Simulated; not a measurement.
TiPbO₃ (cubic perovskite, space group No. 221) is relaxed with plane-wave PAW PBEsol. What lattice parameters of the conventional cell result?

a = 3.920 Å.

Is it a metal or does it have a gap at this level?

A gap of 1.58 eV.

Measured, for comparison: a (Å) 3.930 [0 K or low temperature; 0 K; as given in D. I. Bilc, R. Orlando, R. Shaltaf et al., Physical Review B (2008), arXiv:0805.0753] against 3.920. The calculation is for a static lattice.

Space group Pm-3m (cubic perovskite). This is a known high-temperature phase of the composition, computed here at zero pressure and temperature. The PBEsol relaxation kept the symmetry of its start. At this level the phase is dynamically unstable (imaginary phonons). No spin polarisation was allowed. Spin–orbit coupling is left out wherever it is not named.

Potentials: the earlier of the program's two PAW sets. The files were generated under PBE; for other functionals the program regenerates the frozen cores, and for LDA and PBEsol the local potential too.
